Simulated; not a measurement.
# BH2+ (singlet): one geometry, many settings at distance B1–H2 = 4.099 Å

What do other methods and options give for BH2+ (singlet) at this geometry, and how long do they take?

Program: an electronic-structure code, Gaussian basis. Level of theory: the settings change from run to run. These are calculated values, not measurements.

18 further runs of the same task are left out: 11 that didn't finish, 7 set aside as unsound or not needed.

### Step 1. The geometry

The geometry derives from a PBE0/def2-TZVP stationary point (not a proven minimum). One bond is set to the value named and the two fragments are kept rigid.

3 atoms, charge 1, spin multiplicity 1.

Atoms are counted from 1 here; the program's logs count them from 0.

Bond lengths: B1–H3 1.179 Å.

Coordinates:

```xyz
3
BH2
B     0.00000    0.00000    0.97327
H     0.00000    0.00000   -3.12573
H     0.00000    0.00000    2.15245
```

### Step 2. BCCD(T)/x2c-TZVPPall

The input, in.yaml:

```yaml
crystal:
  periodic: [false, false, false]
  atoms:
    - {symbol: B, position_ang: [0.000000, 0.000000, 0.973273]}
    - {symbol: H, position_ang: [0.000000, 0.000000, -3.125727]}
    - {symbol: H, position_ang: [0.000000, 0.000000, 2.152454]}
basis:
  gaussian: {orbitals: x2c-TZVPPall}
total_charge: 1
magnetization: {spin_polarized: false}
hamiltonian: {xc: {name: r2SCAN}}
correlation: {method: bccd_t, electrons: valence}
output: {forces: true}
```

Launch:

```sh
$ dft run in.yaml --threads 1 --pin off --events-out ev --progress --plain --max-ram 2393MiB
```

The log of the run, cut to the lines that bear on the results:

```text
Functional definition: r2SCAN
  name "r2SCAN"
  cite "Furness, Kaplan, Ning, Perdew & Sun, J. Phys. Chem. Lett. 11, 8208 (2020) doi:10.1021/acs.jpclett.0c02405"
  cite "Furness, Kaplan, Ning, Perdew & Sun, J. Phys. Chem. Lett. 11, 9248 (2020) doi:10.1021/acs.jpclett.0c03077"
  parent r2scan
[...]
330 factors; integrals over basis functions are off by at most 1.3e-3 eV
[...]
mean field -690.73861116 eV, -25.3841757608 hartree, gradient 1.5e-6 eV, S^2 0.000000; 0 other end points of the search recorded, 0 dependent functions left out; unrestricted orbitals would lower it
unrestricted determinant -689.22313198 eV, -25.3284829280 hartree, S^2 1.0026
1 core orbitals not correlated: weight in the atoms' cores, before any rotation towards them, 1.000 or more for the frozen orbitals, at most 0.000 for the correlated occupied ones
reference -685.06350026 eV, -25.1756192820 hartree; 2, 2 occupied and 56, 56 virtual orbitals, 330 factors
second order -4.31195732 eV of doubles, -0.56761953 eV of singles
cycle   1  -3.26429796 eV  change   -7.2e-1 eV  update   1.1e-1
[...]
cycle  22  -5.32282970 eV  change    1.3e-7 eV  update   1.3e-7
perturbative correction -0.29177178 eV, -0.0107224152 hartree
WARN: these amplitudes may be one of several solutions (largest doubles amplitude 0.82, level shift 9.24 eV)
[...]
Total energy: -690.67810174 eV, -25.3819520806 hartree
Relativity: scalar
Atom 0 at     0.000000     0.000000     0.973273 Å, force     0.000000     0.000000    -0.623927 eV/Å
Atom 1 at     0.000000     0.000000    -3.125727 Å, force    -0.000000     0.000000    -0.021549 eV/Å
Atom 2 at     0.000000     0.000000     2.152454 Å, force    -0.000000    -0.000000     0.645476 eV/Å
Dipole moment:    -0.000000    -0.000000     0.619518 e Å
```

It took 3.4 s on 1 thread of Arm Neoverse V2, shared host.

From the report: correlation -5.6146 eV; largest double amplitude 0.82. The report flags that the cluster equations may have other roots.

### Step 3. MRCISD+Q(relaxed)(2,4)/def2-SVPD

The input, in.yaml:

```yaml
crystal:
  periodic: [false, false, false]
  atoms:
    - {symbol: B, position_ang: [0.000000, 0.000000, 0.973273]}
    - {symbol: H, position_ang: [0.000000, 0.000000, -3.125727]}
    - {symbol: H, position_ang: [0.000000, 0.000000, 2.152454]}
basis:
  gaussian: {orbitals: def2-SVPD}
total_charge: 1
correlation: {method: fic_mrcisd_q_relaxed, electrons: valence, active_space: {window: {electrons: 2, orbitals: 4}}}
```

The command is unchanged.

The log of the run, cut to the lines that bear on the results:

```text
Functional definition: HF
  name "HF"
  cite "Fock, Z. Phys. 61, 126 (1930) doi:10.1007/BF01340294"
  parent pbe
[...]
359 factors; integrals over basis functions are off by at most 8.8e-4 eV
[...]
mean field -684.53689987 eV, -25.1562670743 hartree, gradient 1.1e-6 eV, S^2 0.000000; 0 other end points of the search recorded, 0 dependent functions left out; unrestricted orbitals would lower it
reference -684.53689987 eV, -25.1562670743 hartree; 3, 3 occupied and 33, 33 virtual orbitals, 359 factors
state -688.19208421 eV, -25.2905926214 hartree
contracted CI cycle   1: correlation 0.00000000 eV, 0.0000000000 hartree, residual 8.24e0 eV
contracted CI cycle   2: correlation -1.16539488 eV, -0.0428274719 hartree, residual 1.78e0 eV
contracted CI cycle   3: correlation -1.23481145 eV, -0.0453784838 hartree, residual 6.62e-1 eV
contracted CI cycle   4: correlation -1.24635425 eV, -0.0458026738 hartree, residual 3.19e-1 eV
contracted CI cycle   5: correlation -1.24841834 eV, -0.0458785278 hartree, residual 1.87e-1 eV
contracted CI cycle   6: correlation -1.24923338 eV, -0.0459084799 hartree, residual 7.43e-2 eV
contracted CI cycle   7: correlation -1.24934335 eV, -0.0459125214 hartree, residual 2.62e-2 eV
contracted CI cycle   8: correlation -1.24935731 eV, -0.0459130344 hartree, residual 8.70e-3 eV
contracted CI cycle   9: correlation -1.24935886 eV, -0.0459130913 hartree, residual 2.89e-3 eV
contracted CI cycle  10: correlation -1.24935901 eV, -0.0459130969 hartree, residual 8.23e-4 eV
state -688.19208421 eV, -25.2905926214 hartree; corrected -689.48760575 eV, -25.3382021599 hartree
WARN: 1 active orbitals are nearly empty or full. The corrections depend on them more than the energy does, and are more stable in an active space without them
Total energy: -689.48760575 eV, -25.3382021599 hartree
```

Run time: 1.1 s. Hardware: 1 thread of Arm Neoverse V2, shared host.

From the report: 10 determinants; active occupations 1.09, 0.91, 0.00, 0.00. The report marks this result as in doubt.

### Step 4. CASCI(2,6)/def2-SVP

The input, in.yaml:

```yaml
crystal:
  periodic: [false, false, false]
  atoms:
    - {symbol: B, position_ang: [0.000000, 0.000000, 0.973273]}
    - {symbol: H, position_ang: [0.000000, 0.000000, -3.125727]}
    - {symbol: H, position_ang: [0.000000, 0.000000, 2.152454]}
basis:
  gaussian: {orbitals: def2-SVP}
total_charge: 1
hamiltonian: {pseudopotentials: {relativity: scalar}}
correlation: {active_space: {window: {electrons: 2, orbitals: 6}, fixed_orbitals: true, states: [{multiplicity: 1, weights: [0.5, 1, 1, 1]}, {multiplicity: 3, weights: [1]}], root: 3}}
scf: {lower_state_search: light}
```

The command is unchanged.

The log of the run:

```text
Functional definition: HF
  name "HF"
  cite "Fock, Z. Phys. 61, 126 (1930) doi:10.1007/BF01340294"
  parent pbe
  exchange = exact_x
  correlation = 0
377 factors; integrals over basis functions are off by at most 2.4e-7 eV
mean field evaluation 1: about -683.1959 eV, gradient 8.7e0 eV
mean field evaluation 2: about -683.1962 eV, gradient 8.7e0 eV
mean field evaluation 4: about -684.5627 eV, gradient 2.9e0 eV
mean field evaluation 8: about -684.6856 eV, gradient 4.2e-2 eV
mean field -684.68559971 eV, -25.1617316929 hartree, gradient 8.7e-7 eV, S^2 0.000000; 0 other end points of the search recorded, 0 dependent functions left out
reference -684.68559971 eV, -25.1617316929 hartree; 3, 3 occupied and 21, 21 virtual orbitals, 377 factors
state -687.78498324 eV, -25.2756319365 hartree
state -683.90637184 eV, -25.1330955966 hartree
state -683.13950234 eV, -25.1049136625 hartree
state -683.13950234 eV, -25.1049136625 hartree
state -687.77517430 eV, -25.2752714649 hartree
Total energy: -683.13950234 eV, -25.1049136625 hartree
Relativity: scalar
```

Wall time 0.09 s (1 thread of Arm Neoverse V2, shared host).

From the report: 18 determinants; active occupations (of the averaged states) 0.79, 0.75, 0.23, 0.23, 0.00, 0.00.

### Step 5. BCCD(T)/cc-pVTZ-DK

The input, in.yaml:

```yaml
crystal:
  periodic: [false, false, false]
  atoms:
    - {symbol: B, position_ang: [0.000000, 0.000000, 0.973273]}
    - {symbol: H, position_ang: [0.000000, 0.000000, -3.125727]}
    - {symbol: H, position_ang: [0.000000, 0.000000, 2.152454]}
basis:
  gaussian: {orbitals: cc-pVTZ-DK, fitting: {mean_field: def2-universal-jkfit}}
total_charge: 1
magnetization: {spin_polarized: true, initial_magnetization: 0}
hamiltonian: {xc: {name: PBE0}}
correlation: {method: bccd_t, electrons: valence, diis_vectors: 1}
scf: {lower_state_search: off}
```

The command is unchanged.

The log of the run, cut to the lines that bear on the results:

```text
Functional definition: PBE0
  name "PBE0"
  cite "Adamo & Barone, J. Chem. Phys. 110, 6158 (1999) doi:10.1063/1.478522"
  cite "Perdew, Burke & Ernzerhof, Phys. Rev. Lett. 77, 3865 (1996) doi:10.1103/PhysRevLett.77.3865"
  parent pbe
[...]
111 factors; integrals over basis functions are off by at most 1.6e0 eV
[...]
mean field -689.97312672 eV, -25.3560447266 hartree, gradient 2.0e-6 eV, S^2 0.000000; 0 other end points of the search recorded, 0 dependent functions left out
1 core orbitals not correlated: weight in the atoms' cores, before any rotation towards them, 1.000 or more for the frozen orbitals, at most 0.000 for the correlated occupied ones
reference -685.18466271 eV, -25.1800719197 hartree; 2, 2 occupied and 55, 55 virtual orbitals, 111 factors
second order -4.12301114 eV of doubles, -0.37667522 eV of singles
cycle   1  -3.15369113 eV  change   -7.0e-1 eV  update   1.2e-1
[...]
cycle  33  -5.18833699 eV  change    7.6e-7 eV  update   1.3e-7
perturbative correction -0.29371669 eV, -0.0107938892 hartree
WARN: these amplitudes may be one of several solutions (largest doubles amplitude 0.82, level shift 8.70 eV)
Total energy: -690.66671638 eV, -25.3815336763 hartree
Relativity: scalar
Checks for a lower state left out: stability, starts, cluster_reference, orbital_swaps, neighbouring_geometries, increment
```

Run time: 1.8 s. Hardware: 1 thread of Arm Neoverse V2, shared host.

From the report: ⟨S²⟩ of the determinant 0.000 (pure singlet: 0.00); correlation -5.4821 eV; largest double amplitude 0.82. The report flags that the cluster equations may have other roots.

### Step 6. The runs in one table

 † marks a result that the program doubts.

```
                                                             level  correlated  functions  energy (eV)    time
                       BCCD(T)/x2c-TZVPPall (on r2SCAN orbitals) †     valence         59    -690.6781   3.4 s
                                MRCISD+Q(relaxed)(2,4)/def2-SVPD †     valence         36    -689.4876   1.1 s
CASCI(2,6)/def2-SVP (excited root 3 of an average, relativity set)                     24    -683.1395  0.09 s
                           BCCD(T)/cc-pVTZ-DK (on PBE0 orbitals) †     valence         58    -690.6667   1.8 s
```

### Step 7. Summary of results

```
quantity                                                                       value
    runs                                                                           4
quickest  CASCI(2,6)/def2-SVP (excited root 3 of an average, relativity set), 0.09 s
 slowest                          BCCD(T)/x2c-TZVPPall (on r2SCAN orbitals) †, 3.4 s
```

What this shows: Total energies in different bases, with other cores or another treatment of relativity can't be set against each other. BCCD(T)/x2c-TZVPPall (on r2SCAN orbitals) † took 38 times as long as CASCI(2,6)/def2-SVP (excited root 3 of an average, relativity set); the jobs differ in more than the method.
